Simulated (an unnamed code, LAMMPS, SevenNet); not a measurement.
**A-type hexagonal La₂O₃, bulk modulus B0**

Reference value: 113 GPa (measured, 300 K, no zero-point or thermal correction; as tabulated in Santana et al. (2016), arXiv:1608.06321).

```json
[
 {"level (code)": "ionic model ilett1993 (shell model, LAMMPS)", "value (GPa)": "175", "cell (Å³/atom)": "16.21", "difference (%)": "+55"},
 {"level (code)": "SevenNet-l3i5", "value (GPa)": "107", "cell (Å³/atom)": "16.61", "difference (%)": "-5.3"},
 {"level (code)": "LDA (unnamed code)", "value (GPa)": "124", "cell (Å³/atom)": "15.54", "difference (%)": "+9.7"},
 {"level (code)": "BLYP (unnamed code)", "value (GPa)": "103", "cell (Å³/atom)": "17.33", "difference (%)": "-8.8"},
 {"level (code)": "PBE (unnamed code)", "value (GPa)": "109", "cell (Å³/atom)": "16.64", "difference (%)": "-3.5"},
 {"level (code)": "PBEsol+SOC (unnamed code)", "value (GPa)": "117", "cell (Å³/atom)": "15.96", "difference (%)": "+3.5"},
 {"level (code)": "PBE-D4 (unnamed code)", "value (GPa)": "113", "cell (Å³/atom)": "16.24", "difference (%)": "0.0"},
 {"level (code)": "PBEsol-D3(BJ) (unnamed code)", "value (GPa)": "122", "cell (Å³/atom)": "15.56", "difference (%)": "+8.0"},
 {"level (code)": "rVV10 (unnamed code)", "value (GPa)": "112", "cell (Å³/atom)": "16.82", "difference (%)": "-0.9"},
 {"level (code)": "r²SCAN (unnamed code)", "value (GPa)": "116", "cell (Å³/atom)": "16.43", "difference (%)": "+2.7"},
 {"level (code)": "r²SCAN-D4 (unnamed code)", "value (GPa)": "117", "cell (Å³/atom)": "16.30", "difference (%)": "+3.5"},
 {"level (code)": "r²SCAN+rVV10 (unnamed code)", "value (GPa)": "119", "cell (Å³/atom)": "16.24", "difference (%)": "+5.3"}
]
```

The reference is not for a static lattice or low temperature, so close values are not ranked against it. Off by more than 20 %, or 28 % on the side where a correction would as a rule narrow the miss (bounds picked here): ionic model ilett1993 (+55 %).

The measured value isn't corrected to a static lattice, so vibrations enter the comparison. A static lattice is as a rule stiffer than a warm one, by over a tenth in soft solids.  Each level is taken at its own relaxed cell. Cutoffs differ between the levels. The unnamed code's density-functional and Hartree–Fock values are scalar-relativistic unless marked +SOC, with PAW data made under PBE.

Empirical potentials (ionic model ilett1993) are fitted to chosen data: where that held the value shown, agreement is built in, and what lay outside the fit can be far off. Machine-learned potentials (SevenNet-l3i5) are trained on DFT data: a solid inside that data is no test of them.

Differences are worked out from the printed values.

The unnamed code is a program for electronic structure.
